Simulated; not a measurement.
Problem. BAs (zinc blende, F-43m) is relaxed with PBE (plane waves, PAW). What lattice parameters of the conventional cell result?

Solution. a = 4.809 Å.

Problem. Is it a metal or does it have a gap at this level?

Solution. A gap of 1.20 eV, indirect.

Measured, for comparison: gap (eV) 1.82 [indirect, absorption edge; room temperature; sources disagree; as given in Joon Sang Kang, Man Li, Huan Wu et al., Applied Physics Letters (2019), arXiv:1911.11281] against 1.20; a (Å) 4.777 [room temperature; as given in M J Lucero, T M Henderson, G E Scuseria, Journal of Physics Condensed Matter (2012), arXiv:1111.4515] against 4.809. The calculation is for a static lattice.

The PBE relaxation kept the symmetry of its start; phonons on a q-mesh show no instability. Scalar-relativistic: spin–orbit coupling is off unless named, which matters more the heavier the elements.

Potentials: the later of the program's two PAW sets.
